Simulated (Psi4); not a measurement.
**PBE/aug-cc-pVDZ run of CH2ClF (SMILES FCCl)**

What is the vertical ionisation energy of CH2ClF at PBE/aug-cc-pVDZ? 

Program for the calculation: Psi4 1.11.

1 further run of the same task is left out (set aside as unsound or not needed).

**Measured values to compare with.**

From NIST CCCBDB, for the gas: dipole moment 1.82 D.

The runs below are set against these values where they give the same quantity.

## (1) The structure to begin with

The species is CH2ClF (5 atoms), meant as a singlet with charge 0. SMILES: `FCCl`. Geometry: relaxed at PBE0-D4/def2-TZVP.

Bond lengths: F1–C2 1.355 Å, C2–Cl3 1.766 Å, C2–H4 1.089 Å, C2–H5 1.089 Å. Angles: F1–C2–Cl3 110.5°, F1–C2–H4 109.3°, F1–C2–H5 109.3°, Cl3–C2–H4 107.8°, Cl3–C2–H5 107.8°, H4–C2–H5 112.3°.

## (2) Energy and forces at PBE/aug-cc-pVDZ

calc.dat

```
memory 2.2 GB

molecule {
  0 1
  F
  C 1 1.354563
  Cl 2 1.766415 1 110.48425
  H 2 1.089325 1 109.25586 3 -118.39153
  H 2 1.089323 4 112.30057 1 121.38929
  symmetry c1
}

set {
  basis aug-cc-pVDZ
  puream true
  e_convergence 1e-09
  d_convergence 1e-08
  scf_type pk
  dft_radial_points 99
  dft_spherical_points 590
}

E, wfn = gradient('pbe', return_wfn=True)
oeprop(wfn, 'DIPOLE', 'MAYER_INDICES', 'MULLIKEN_CHARGES', title='PBE')
print_variables()
```

Started as:

```console
psi4 -n 1 calc.dat calc.out
```

calc.out:

```text
[...]
  Running in c1 symmetry.
[...]
  Nuclear repulsion =  101.669878363896174
[...]
  Multiplicity = 1
[...]
  Nalpha       = 17
  Nbeta        = 17
[...]
    Number of basis functions: 91
[...]
   @RKS iter   1:  -598.88497637240846   -7.36249e-02   5.83936e-03 DIIS/ADIIS
[...]
   @RKS iter  11:  -599.03182678761345   -1.69393e-11   8.48962e-09 DIIS
[...]
    Orbital Energies [Eh]
    ---------------------
    Doubly Occupied:
       1A   -100.689720     2A    -24.307237     3A    -10.036186
       4A     -9.189800     5A     -7.014522     6A     -7.003431
       7A     -7.002592     8A     -1.144987     9A     -0.799357
      10A     -0.627872    11A     -0.487051    12A     -0.479705
      13A     -0.449343    14A     -0.338847    15A     -0.338737
      16A     -0.291110    17A     -0.272892
[...]
  @RKS Final Energy:  -599.03182678761345
   => Energetics <=
    Nuclear Repulsion Energy =            101.6698783638961743
    One-Electron Energy =               -1028.8779880434713050
    Two-Electron Energy =                 372.6863276998139440
    DFT Exchange-Correlation Energy =     -44.5100448078521609
    Empirical Dispersion Energy =           0.0000000000000000
    VV10 Nonlocal Energy =                  0.0000000000000000
    Total Energy =                       -599.0318267876134541
[...]
  -Total Gradient:
     Atom            X                  Y                   Z
    ------   -----------------  -----------------  -----------------
       1       -0.000000316844    -0.000357483184     0.021995051837
       2        0.000001666007    -0.003327483581    -0.010128827030
       3       -0.000000121271     0.012911486552    -0.005111871002
       4        0.008750121359    -0.004608086596    -0.003371270334
       5       -0.008751349120    -0.004608585948    -0.003371424511
[...]
 Multipole Moments:
 ------------------------------------------------------------------------------------
     Multipole            Electronic (a.u.)      Nuclear  (a.u.)        Total (a.u.)
 ------------------------------------------------------------------------------------
 L = 1.  Multiply by 2.5417464519 to convert [e a0] to [Debye]
 Dipole X            :          0.0000050           -0.0000052           -0.0000002
 Dipole Y            :         -1.8662559            2.4451299            0.5788740
 Dipole Z            :         -1.0268155            1.3863250            0.3595095
 Magnitude           :                                                    0.6814266
[...]
  Mulliken Charges: (a.u.)
   Center  Symbol    Alpha    Beta     Spin     Total
       1     F     4.65958  4.65958  0.00000 -0.31916
       2     C     2.64913  2.64913  0.00000  0.70173
       3    CL     8.54540  8.54540  0.00000 -0.09080
       4     H     0.57294  0.57294  0.00000 -0.14589
       5     H     0.57294  0.57294  0.00000 -0.14589
   Total alpha = 17.00000, Total beta = 17.00000, Total charge = -0.00000
  Mayer Bond Indices:
[...]
```

Wall time 18 s (1 thread of Intel Xeon 6975P-C (Granite Rapids), shared host); peak memory 1.2 GiB.

## (3) The doublet cation: a single-point energy at UPBE/aug-cc-pVDZ

ch2clf.py

```python
import psi4

psi4.set_memory('2200 MB')
psi4.set_num_threads(1)
psi4.core.set_output_file('psi4.out', False)

mol = psi4.geometry("""
1 2
F     -1.83388472     1.05922929     1.44847507
C      0.15790551     0.16879034     0.10973640
Cl    -0.79929746    -2.32982444    -1.88606006
H      1.57249780    -0.57183113     1.40894200
H      0.90275996     1.67367374    -1.08107452
units au
symmetry c1
no_reorient
no_com
""")

options = {'reference': 'uks', 'puream': True, 'e_convergence': 1e-09, 'd_convergence': 1e-08, 'scf_type': 'pk', 'dft_radial_points': 99, 'dft_spherical_points': 590, 'maxiter': 100}
psi4.set_options(options)

energy_value, wavefunction = psi4.energy("pbe/aug-cc-pVDZ", molecule=mol, return_wfn=True)
psi4.oeprop(wavefunction, "LOWDIN_CHARGES", "QUADRUPOLE", "MULLIKEN_CHARGES", title="PBE")
print(f'total energy {energy_value:.8f} hartree = {energy_value * 27.211386:.5f} eV')
for k, v in sorted(psi4.core.scalar_variables().items()):
    print(f'{k:45s} {v:18.10f}')
```

Started as:

```console
python ch2clf.py
```

psi4.out:

```text
[...]
  Running in c1 symmetry.
[...]
  Nuclear repulsion =  101.669889247299864
[...]
  Multiplicity = 2
[...]
  Nalpha       = 17
  Nbeta        = 16
[...]
    Number of basis functions: 91
[...]
   @UKS iter   1:  -598.43326536832012    3.78087e-01   6.14608e-03 ADIIS/DIIS
[...]
   @UKS iter  13:  -598.61807138961751   -2.01226e-11   5.08732e-09 DIIS
[...]
   @S^2 Observed:                7.514017418E-01
[...]
  @UKS Final Energy:  -598.61807138961751
   => Energetics <=
    Nuclear Repulsion Energy =            101.6698892472998637
    One-Electron Energy =               -1018.6226225123346012
    Two-Electron Energy =                 362.4753850024761732
    DFT Exchange-Correlation Energy =     -44.1407231270589122
    Empirical Dispersion Energy =           0.0000000000000000
    VV10 Nonlocal Energy =                  0.0000000000000000
    Total Energy =                       -598.6180713896175121
[...]
 Multipole Moments:
 ------------------------------------------------------------------------------------
     Multipole            Electronic (a.u.)      Nuclear  (a.u.)        Total (a.u.)
 ------------------------------------------------------------------------------------
 L = 1.  Multiply by 2.5417464519 to convert [e a0] to [Debye]
 Dipole X            :         26.8169134          -26.6703285            0.1465849
 Dipole Y            :         27.1816472          -27.9593672           -0.7777200
 Dipole Z            :         17.2996780          -18.0404595           -0.7407815
 Magnitude           :                                                    1.0840169
 L = 2.  Multiply by 1.3450342976 to convert [e a0^2] to [Debye ang]
 Quadrupole XX       :        -59.6372703           44.5664276          -15.0708427
 Quadrupole XY       :        -13.6733259           14.9468872            1.2735612
[...]
  Mulliken Charges: (a.u.)
   Center  Symbol    Alpha    Beta     Spin     Total
       1     F     4.65059  4.51147  0.13912 -0.16205
       2     C     2.65391  2.68158 -0.02766  0.66451
       3    CL     8.61037  7.94372  0.66664  0.44591
       4     H     0.54257  0.43162  0.11095  0.02582
       5     H     0.54257  0.43162  0.11095  0.02581
   Total alpha = 17.00000, Total beta = 16.00000, Total charge =  1.00000
  Lowdin Charges: (a.u.)
   Center  Symbol    Alpha    Beta     Spin     Total
       1     F     4.46553  4.33233  0.13320  0.20214
[...]
```

The script printed:

```text
total energy -598.61807139 hartree = -16289.22741 eV
CURRENT ENERGY                                   -598.6180713896
CURRENT REFERENCE ENERGY                         -598.6180713896
DD SOLVATION ENERGY                                 0.0000000000
DFT FUNCTIONAL TOTAL ENERGY                      -598.6180713896
DFT TOTAL ENERGY                                 -598.6180713896
DFT VV10 ENERGY                                     0.0000000000
DFT XC ENERGY                                     -44.1407231271
GRID ELECTRONS ALPHA                               16.9999999404
GRID ELECTRONS BETA                                15.9999999452
GRID ELECTRONS TOTAL                               32.9999998857
NUCLEAR REPULSION ENERGY                          101.6698892473
ONE-ELECTRON ENERGY                             -1018.6226225123
PCM POLARIZATION ENERGY                             0.0000000000
PE ENERGY                                           0.0000000000
SCF ITERATION ENERGY                             -598.6180713896
SCF ITERATIONS                                     13.0000000000
SCF TOTAL ENERGY                                 -598.6180713896
TWO-ELECTRON ENERGY                               362.4753850025
XC GRID RADIAL POINTS                              99.0000000000
XC GRID SPHERICAL POINTS                          590.0000000000
XC GRID TOTAL POINTS                           282714.0000000000
```

Wall time 16 s (1 thread of Intel Xeon 6975P-C (Granite Rapids), shared host); peak memory 1.2 GiB.

## (4) Results

Level: PBE/aug-cc-pVDZ.

```
                                          quantity          value
                      singlet CH2ClF: total energy  -599.03183 Eh
                     singlet CH2ClF: dipole moment         1.73 D
                       singlet CH2ClF: HOMO energy       -7.43 eV
                       singlet CH2ClF: LUMO energy       -0.80 eV
                     singlet CH2ClF: HOMO–LUMO gap        6.63 eV
          singlet CH2ClF: largest force on an atom     1.131 eV/Å
                      doublet cation: total energy  -598.61807 Eh
doublet cation: HOMO energy (highest over α and β)      -15.77 eV
 doublet cation: LUMO energy (lowest over α and β)      -15.07 eV
                              doublet cation: ⟨S²⟩          0.751
vertical ionisation energy (to the doublet cation)      11.259 eV
```

What this shows: The vertical ionisation energy comes to 11.26 eV (1086 kJ/mol). The largest force (singlet CH2ClF) is 1.13 eV/Å: the shape isn't a stationary point for this species at this level. The negative HOMO energy of the first species, 7.43 eV, lies 3.83 eV below that difference. At PBE/aug-cc-pVDZ: Experiment gives 1.82 D for the dipole moment (NIST CCCBDB), so the computed value is 0.09 D (5 %) too low.
